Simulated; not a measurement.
# AlP (triplet): one geometry, many settings

Aim: run AlP (triplet) at one geometry under a spread of methods and options, and see what each costs and gives.

The runs use an electronic-structure code, Gaussian basis; the settings change from run to run.

9 further runs of the same task are left out: 3 that didn't finish, 6 set aside as unsound or not needed. Runs told in other sessions of the task aren't counted.

## 1. The system

The geometry is a PBE0/def2-TZVP stationary point (not a proven minimum) of the parent state, kept for this charge and spin.

2 atoms, charge 0, spin multiplicity 3.

Atoms are counted from 1 here; the program's logs count them from 0.

Bond lengths: Al1–P2 2.073 Å.

## 2. CASSCF(2,4)/6-31G

Input file in.yaml:

```yaml
crystal:
  periodic: [false, false, false]
  atoms:
    - {symbol: Al, position_ang: [0.000000, 0.000000, 0.000000]}
    - {symbol: P, position_ang: [0.000000, 0.000000, 2.072600]}
basis:
  gaussian: {orbitals: 6-31G, point_charges: [{charge: -0.50, position_ang: [4.575, 0.953, -0.705]}]}
magnetization: {spin_polarized: false, initial_magnetization: 2}
correlation: {active_space: {window: {electrons: 2, orbitals: 4}}}
scf: {lower_state_search: full}
```

On the command line:

```
$ dft run in.yaml --threads 1 --pin off --events-out ev --progress --plain --max-ram 2393MiB
```

Standard output:

```text
Functional definition: HF
  name "HF"
  cite "Fock, Z. Phys. 61, 126 (1930) doi:10.1007/BF01340294"
  parent pbe
  exchange = exact_x
  correlation = 0
278 factors; integrals over basis functions are off by at most 1.1e-4 eV
mean field evaluation 1: about -15850.5911 eV, gradient 9.3e0 eV
mean field evaluation 2: about -15850.5944 eV, gradient 9.3e0 eV
mean field evaluation 4: about -15851.2837 eV, gradient 1.2e0 eV
mean field evaluation 8: about -15851.3118 eV, gradient 1.9e-1 eV
mean field evaluation 16: about -15851.3176 eV, gradient 4.1e-5 eV
mean field evaluation 32: about -15851.3173 eV, gradient 9.0e-2 eV
mean field evaluation 64: about -15851.2618 eV, gradient 1.7e-1 eV
mean field evaluation 96: about -15814.3807 eV, gradient 9.9e1 eV
mean field evaluation 128: about -15851.1502 eV, gradient 1.2e0 eV
mean field evaluation 160: about -15851.3176 eV, gradient 3.4e-5 eV
mean field evaluation 192: about -15851.3176 eV, gradient 2.6e-6 eV
mean field -15851.31761278 eV, -582.5251778606 hartree, gradient 3.9e-6 eV, S^2 2.000000; 16 other end points of the search recorded, 0 dependent functions left out
reference -15851.31761278 eV, -582.5251778606 hartree; 15, 13 occupied and 11, 13 virtual orbitals, 278 factors
state -15851.38126998 eV, -582.5275172197 hartree
Total energy: -15851.38126998 eV, -582.5275172197 hartree
```

It took 1.7 s on 1 thread of Arm Neoverse N1, shared host.

From the report: 16 determinants; active occupations 1.00, 1.00, 0.00, 0.00.

## 3. MP2 on ROHF/cc-pVDZ

Input file in.yaml:

```yaml
crystal:
  periodic: [false, false, false]
  atoms:
    - {symbol: Al, position_ang: [0.000000, 0.000000, 0.000000]}
    - {symbol: P, position_ang: [0.000000, 0.000000, 2.072600]}
basis:
  gaussian: {orbitals: cc-pVDZ}
magnetization: {spin_polarized: false, initial_magnetization: 2}
correlation: {method: mp2, electrons: outside_noble_gas}
accuracy: high
scf: {lower_state_search: light}
```

Launched as before.

Standard output (excerpt; [...] marks lines left out):

```text
Functional definition: HF
  name "HF"
  cite "Fock, Z. Phys. 61, 126 (1930) doi:10.1007/BF01340294"
  parent pbe
[...]
690 factors; integrals over basis functions are off by at most 3.3e-9 eV
[...]
mean field -15852.98586100 eV, -582.5864848521 hartree, gradient 1.7e-8 eV, S^2 2.000000; 9 other end points of the search recorded, 0 dependent functions left out
[...]
10 core orbitals not correlated: weight in the atoms' cores, before any rotation towards them, 1.000 or more for the frozen orbitals, at most 0.000 for the correlated occupied ones
reference -15852.98586100 eV, -582.5864848521 hartree; 5, 3 occupied and 21, 23 virtual orbitals, 690 factors
second order -3.69364477 eV of doubles, -0.09249535 eV of singles
Total energy: -15856.77200113 eV, -582.7256229353 hartree
```

It took 3.3 s on 1 thread of Arm Neoverse N1, shared host.

## 4. CCSD/cc-pVDZ

in.yaml: that of step 3 with these lines changed.

```diff
@@ -8,4 +8,4 @@
 magnetization: {spin_polarized: false, initial_magnetization: 2}
-correlation: {method: mp2, electrons: outside_noble_gas}
-accuracy: high
-scf: {lower_state_search: light}
+hamiltonian: {xc: {name: r2SCAN}}
+correlation: {method: ccsd, electrons: outside_noble_gas}
+scf: {lower_state_search: off}
```

Same command.

Standard output (excerpt; [...] marks lines left out):

```text
Functional definition: r2SCAN
  name "r2SCAN"
  cite "Furness, Kaplan, Ning, Perdew & Sun, J. Phys. Chem. Lett. 11, 8208 (2020) doi:10.1021/acs.jpclett.0c02405"
  cite "Furness, Kaplan, Ning, Perdew & Sun, J. Phys. Chem. Lett. 11, 9248 (2020) doi:10.1021/acs.jpclett.0c03077"
  parent r2scan
[...]
374 factors; integrals over basis functions are off by at most 7.6e-4 eV
[...]
mean field -15881.56526768 eV, -583.6367586758 hartree, gradient 8.5e-7 eV, S^2 2.000000; 0 other end points of the search recorded, 0 dependent functions left out
10 core orbitals not correlated: weight in the atoms' cores, before any rotation towards them, 1.000 or more for the frozen orbitals, at most 0.000 for the correlated occupied ones
reference -15852.78530018 eV, -582.5791143779 hartree; 5, 3 occupied and 21, 23 virtual orbitals, 374 factors
second order -3.91569184 eV of doubles, -0.19201721 eV of singles
cycle   1  -4.34423633 eV  change   -2.4e-1 eV  update   8.3e-2
[...]
cycle  12  -4.56142817 eV  change    3.2e-7 eV  update   9.0e-6
Total energy: -15857.34672835 eV, -582.7467437713 hartree
Checks for a lower state left out: stability, starts, cluster_reference, orbital_swaps, neighbouring_geometries, increment
```

Wall time 3.3 s (1 thread of Arm Neoverse N1, shared host).

From the report: correlation -4.5614 eV; T1 0.022; largest double amplitude 0.08. The orbitals are Kohn-Sham ones, so correlation energy and T1 don't compare with those on Hartree-Fock orbitals.

## 5. CASSCF(4,6)/STO-3G

Input file in.yaml:

```yaml
crystal:
  periodic: [false, false, false]
  atoms:
    - {symbol: Al, position_ang: [0.000000, 0.000000, 0.000000]}
    - {symbol: P, position_ang: [0.000000, 0.000000, 2.072600]}
basis:
  gaussian: {orbitals: STO-3G}
magnetization: {spin_polarized: false, initial_magnetization: 2}
correlation: {active_space: {window: {electrons: 4, orbitals: 6}, states: [{multiplicity: 3, weights: [0.5, 1]}, {multiplicity: 5, weights: [1]}]}}
output: {forces: true}
```

Launched as before.

Standard output (excerpt; [...] marks lines left out):

```text
Functional definition: HF
  name "HF"
  cite "Fock, Z. Phys. 61, 126 (1930) doi:10.1007/BF01340294"
  parent pbe
[...]
292 factors; integrals over basis functions are off by at most 2.3e-8 eV
[...]
mean field -15668.36795995 eV, -575.8019021267 hartree, gradient 4.0e-6 eV, S^2 2.000000; 12 other end points of the search recorded, 0 dependent functions left out
reference -15668.36795995 eV, -575.8019021267 hartree; 15, 13 occupied and 3, 5 virtual orbitals, 292 factors
state -15668.88179622 eV, -575.8207852614 hartree
state -15668.18788707 eV, -575.7952845707 hartree
state -15665.81853558 eV, -575.7082125095 hartree
[...]
Total energy: -15667.37892831 eV, -575.7655558844 hartree
Atom 0 at     0.000000     0.000000     0.000000 Å, force     0.000000     0.000000    -2.785858 eV/Å
Atom 1 at     0.000000     0.000000     2.072600 Å, force    -0.000000    -0.000000     2.785858 eV/Å
Dipole moment:     0.000000     0.000000    -0.431307 e Å
```

Run time: 1.8 s. Hardware: 1 thread of Arm Neoverse N1, shared host.

From the report: 225 determinants; active occupations (of the averaged states) 1.34, 1.18, 0.98, 0.46, 0.02, 0.01.

## 6. HF (ROHF)/6-31G

Input file in.yaml:

```yaml
crystal:
  periodic: [false, false, false]
  atoms:
    - {symbol: Al, position_ang: [0.000000, 0.000000, 0.000000]}
    - {symbol: P, position_ang: [0.000000, 0.000000, 2.072600]}
basis:
  gaussian: {orbitals: 6-31G}
magnetization: {spin_polarized: false, initial_magnetization: 2}
hamiltonian: {xc: hf}
output: {orbitals: {seedname: orbitals}}
```

Launched as before.

Standard output:

```text
Functional definition: HF
  name "HF"
  cite "Fock, Z. Phys. 61, 126 (1930) doi:10.1007/BF01340294"
  parent pbe
  exchange = exact_x
  correlation = 0
278 factors; integrals over basis functions are off by at most 1.1e-4 eV
mean field evaluation 1: about -15850.5117 eV, gradient 8.9e0 eV
mean field evaluation 2: about -15850.5152 eV, gradient 8.9e0 eV
mean field evaluation 4: about -15851.1491 eV, gradient 1.1e0 eV
mean field evaluation 8: about -15851.1758 eV, gradient 9.1e-2 eV
mean field evaluation 16: about -15848.5539 eV, gradient 1.5e1 eV
mean field evaluation 32: about -15851.0589 eV, gradient 1.1e-1 eV
mean field evaluation 64: about -15847.5503 eV, gradient 1.3e0 eV
mean field evaluation 96: about -15851.1686 eV, gradient 2.6e-1 eV
mean field -15851.17609263 eV, -582.5199770909 hartree, gradient 4.5e-5 eV, S^2 2.000000; 2 other end points of the search recorded, 0 dependent functions left out
reference -15851.17609263 eV, -582.5199770909 hartree; 15, 13 occupied and 11, 13 virtual orbitals, 278 factors
Total energy: -15851.17609263 eV, -582.5199770909 hartree
```

It took 0.48 s on 1 thread of Arm Neoverse N1, shared host.

## 7. HF (ROHF)/6-31G

in.yaml: that of step 6 with these lines changed.

```diff
@@ -6,5 +6,6 @@
 basis:
-  gaussian: {orbitals: 6-31G}
+  gaussian: {orbitals: 6-31G, fitting: {mean_field: def2-universal-jkfit}}
 magnetization: {spin_polarized: false, initial_magnetization: 2}
 hamiltonian: {xc: hf}
+scf: {lower_state_search: off}
 output: {orbitals: {seedname: orbitals}}
```

Same command.

Standard output:

```text
Functional definition: HF
  name "HF"
  cite "Fock, Z. Phys. 61, 126 (1930) doi:10.1007/BF01340294"
  parent pbe
  exchange = exact_x
  correlation = 0
these checks for a lower state are left out or cut short: stability, starts, cluster_reference, orbital_swaps, neighbouring_geometries, increment
256 factors; integrals over basis functions are off by at most 4.7e-4 eV
mean field evaluation 1: about -15850.5162 eV, gradient 8.9e0 eV
mean field evaluation 2: about -15850.6645 eV, gradient 8.1e0 eV
mean field evaluation 4: about -15851.1633 eV, gradient 5.0e-1 eV
mean field evaluation 8: about -15851.1759 eV, gradient 5.8e-6 eV
mean field -15851.17588491 eV, -582.5199694575 hartree, gradient 5.8e-6 eV, S^2 2.000000; 0 other end points of the search recorded, 0 dependent functions left out
reference -15851.17588491 eV, -582.5199694575 hartree; 15, 13 occupied and 11, 13 virtual orbitals, 256 factors
Total energy: -15851.17588491 eV, -582.5199694575 hartree
Checks for a lower state left out: stability, starts, cluster_reference, orbital_swaps, neighbouring_geometries, increment
```

Run time: 0.18 s. Hardware: 1 thread of Arm Neoverse N1, shared host.

## 8. CCSD(T) on UHF/6-31G

Input file in.yaml:

```yaml
crystal:
  periodic: [false, false, false]
  atoms:
    - {symbol: Al, position_ang: [0.000000, 0.000000, 0.000000]}
    - {symbol: P, position_ang: [0.000000, 0.000000, 2.072600]}
basis:
  gaussian: {orbitals: 6-31G}
magnetization: {spin_polarized: true, initial_magnetization: 2}
correlation: {method: ccsd_t, electrons: outside_noble_gas}
scf: {lower_state_search: light}
```

Same command.

Standard output (excerpt; [...] marks lines left out):

```text
Functional definition: HF
  name "HF"
  cite "Fock, Z. Phys. 61, 126 (1930) doi:10.1007/BF01340294"
  parent pbe
[...]
278 factors; integrals over basis functions are off by at most 1.1e-4 eV
[...]
mean field -15851.32527641 eV, -582.5254594941 hartree, gradient 2.2e-6 eV, S^2 2.175880; 18 other end points of the search recorded, 0 dependent functions left out
determinant -15851.32527641 eV, -582.5254594941 hartree, with singles and doubles -15853.51651671 eV, -582.6059860898 hartree
determinant -15851.31957996 eV, -582.5252501532 hartree, with singles and doubles -15853.59012261 eV, -582.6086910567 hartree
determinant -15851.31935134 eV, -582.5252417514 hartree, with singles and doubles -15853.58584213 eV, -582.6085337518 hartree
determinant -15851.11378718 eV, -582.5176874079 hartree, with singles and doubles -15852.94643617 eV, -582.5850360162 hartree
[...]
determinant -15847.85883152 eV, -582.3980699939 hartree, with singles and doubles -15850.62256615 eV, -582.4996353681 hartree
determinant -15851.32527641 eV, -582.5254594941 hartree, with singles and doubles -15853.58220149 eV, -582.6083999607 hartree
determinant -15851.31957996 eV, -582.5252501532 hartree, with singles and doubles -15853.59007989 eV, -582.6086894866 hartree
determinant -15851.31935134 eV, -582.5252417514 hartree, with singles and doubles -15853.58984183 eV, -582.6086807380 hartree
10 core orbitals not correlated: weight in the atoms' cores, before any rotation towards them, 1.000 or more for the frozen orbitals, at most 0.000 for the correlated occupied ones
reference -15851.31957996 eV, -582.5252501532 hartree; 5, 3 occupied and 11, 13 virtual orbitals, 278 factors
second order -1.73047747 eV of doubles, -0.00000000 eV of singles
cycle   1  -2.27050088 eV  change   -9.5e-7 eV  update   2.0e-6
perturbative correction -0.08968909 eV, -0.0032960132 hartree
Total energy: -15853.67976993 eV, -582.6119855350 hartree
```

Wall time 3.8 s (1 thread of Arm Neoverse N1, shared host).

From the report: ⟨S²⟩ of the determinant 2.046 (pure triplet: 2.00); correlation -2.3602 eV; T1 0.041; largest double amplitude 0.09.

## 9. NEVPT2(2,8)/6-31G

Input file in.yaml:

```yaml
crystal:
  periodic: [false, false, false]
  atoms:
    - {symbol: Al, position_ang: [0.000000, 0.000000, 0.000000]}
    - {symbol: P, position_ang: [0.000000, 0.000000, 2.072600]}
basis:
  gaussian: {orbitals: 6-31G}
magnetization: {spin_polarized: false, initial_magnetization: 2}
correlation: {method: sc_nevpt2, electrons: valence, active_space: {window: {electrons: 2, orbitals: 8}, states: [{multiplicity: 3, weights: [0.5, 0.5, 0.5]}], root: 1}}
scf: {lower_state_search: full}
```

Launched as before.

Standard output (excerpt; [...] marks lines left out):

```text
Functional definition: HF
  name "HF"
  cite "Fock, Z. Phys. 61, 126 (1930) doi:10.1007/BF01340294"
  parent pbe
[...]
496 factors; integrals over basis functions are off by at most 8.7e-8 eV
[...]
mean field -15851.17618678 eV, -582.5199805510 hartree, gradient 1.5e-6 eV, S^2 2.000000; 14 other end points of the search recorded, 0 dependent functions left out
reference -15851.17618678 eV, -582.5199805510 hartree; 15, 13 occupied and 11, 13 virtual orbitals, 496 factors
state -15851.21635404 eV, -582.5214566708 hartree
state -15847.89193904 eV, -582.3992866728 hartree
state -15847.49632045 eV, -582.3847479578 hartree
state -15851.21635404 eV, -582.5214566708 hartree; corrected -15852.98670604 eV, -582.5865159066 hartree
state -15847.89193904 eV, -582.3992866728 hartree; corrected -15849.50382833 eV, -582.4585225116 hartree
state -15847.49632045 eV, -582.3847479578 hartree; corrected -15849.12542887 eV, -582.4446165881 hartree
WARN: 1 active orbitals are nearly empty or full. The corrections depend on them more than the energy does, and are more stable in an active space without them
Total energy: -15849.50382833 eV, -582.4585225116 hartree
```

It took 5.5 s on 1 thread of Arm Neoverse N1, shared host.

The report marks this result as in doubt.

## 10. BCCD on UHF/aug-cc-pVDZ

Input file in.yaml:

```yaml
crystal:
  periodic: [false, false, false]
  atoms:
    - {symbol: Al, position_ang: [0.000000, 0.000000, 0.000000]}
    - {symbol: P, position_ang: [0.000000, 0.000000, 2.072600]}
basis:
  gaussian: {orbitals: aug-cc-pVDZ}
magnetization: {spin_polarized: true, initial_magnetization: 2}
correlation: {method: bccd, electrons: outside_noble_gas}
output: {forces: true}
```

Launched as before.

Standard output (excerpt; [...] marks lines left out):

```text
Functional definition: HF
  name "HF"
  cite "Fock, Z. Phys. 61, 126 (1930) doi:10.1007/BF01340294"
  parent pbe
[...]
553 factors; integrals over basis functions are off by at most 5.2e-4 eV
[...]
mean field -15853.27296153 eV, -582.5970356020 hartree, gradient 2.4e-6 eV, S^2 2.233195; 15 other end points of the search recorded, 0 dependent functions left out
determinant -15853.27296153 eV, -582.5970356020 hartree, with singles and doubles -15857.52106027 eV, -582.7531503512 hartree
determinant -15853.24444264 eV, -582.5959875521 hartree, with singles and doubles -15857.68018689 eV, -582.7589981465 hartree
determinant -15853.24430034 eV, -582.5959823226 hartree, with singles and doubles -15857.67737707 eV, -582.7588948874 hartree
determinant -15853.14628405 eV, -582.5923802904 hartree, with singles and doubles -15857.31663178 eV, -582.7456377426 hartree
[...]
determinant -15853.24430034 eV, -582.5959823226 hartree, with singles and doubles -15857.67724608 eV, -582.7588900737 hartree
determinant -15853.14628405 eV, -582.5923802904 hartree, with singles and doubles -15857.31289440 eV, -582.7455003963 hartree
10 core orbitals not correlated: weight in the atoms' cores, before any rotation towards them, 1.000 or more for the frozen orbitals, at most 0.000 for the correlated occupied ones
reference -15853.24444264 eV, -582.5959875521 hartree; 5, 3 occupied and 39, 41 virtual orbitals, 553 factors
second order -3.72457692 eV of doubles, -0.00000000 eV of singles
cycle   1  -4.41710602 eV  change    1.6e-2 eV  update   1.7e-2
[...]
cycle   5  -4.41616000 eV  change   -4.5e-9 eV  update   8.1e-9
[...]
Total energy: -15857.66060265 eV, -582.7582784389 hartree
Atom 0 at     0.000000     0.000000     0.000000 Å, force    -0.000000    -0.000000    -3.153196 eV/Å
Atom 1 at     0.000000     0.000000     2.072600 Å, force     0.000000     0.000000     3.153196 eV/Å
Dipole moment:     0.000000    -0.000000    -0.460783 e Å
```

Run time: 30 s. Hardware: 1 thread of Arm Neoverse N1, shared host.

From the report: ⟨S²⟩ of the determinant 2.040 (pure triplet: 2.00); correlation -4.4162 eV; largest double amplitude 0.04.

## 11. All runs side by side

Where basis and cores are those of an earlier FCI/6-31G run (-15853.7145 eV), and the records show the same count of frozen orbitals and kind of state, the miss against it is given; a blank cell means that this couldn't be shown. † marks a result that the program doubts.

```csv
level,correlated,functions,energy (eV),from FCI (meV),time
"CASSCF(2,4)/6-31G (beside a point charge)",,26,-15851.3813,,1.7 s
MP2 on ROHF/cc-pVDZ,outside noble gas,36,-15856.7720,,3.3 s
CCSD/cc-pVDZ (on r2SCAN orbitals),outside noble gas,36,-15857.3467,,3.3 s
"CASSCF(4,6)/STO-3G (mean of several states)",,18,-15667.3789,,1.8 s
HF (ROHF)/6-31G,,26,-15851.1761,2538.4,0.48 s
HF (ROHF)/6-31G,,26,-15851.1759,2538.7,0.18 s
CCSD(T) on UHF/6-31G,outside noble gas,26,-15853.6798,34.8,3.8 s
"NEVPT2(2,8)/6-31G (excited root 1 of an average) †",valence,26,-15849.5038,,5.5 s
BCCD on UHF/aug-cc-pVDZ,outside noble gas,54,-15857.6606,,30 s
```

## 12. Outcome

| quantity | value |
| --- | --- |
| runs | 9 |
| quickest | HF (ROHF)/6-31G, 0.18 s |
| slowest | BCCD on UHF/aug-cc-pVDZ, 30 s |

Total energies in different bases, with other cores or another treatment of relativity can't be set against each other. BCCD on UHF/aug-cc-pVDZ took 164 times as long as HF (ROHF)/6-31G; the jobs differ in more than the method. Hartree-Fock, CASSCF and CASCI lack dynamic correlation by design.
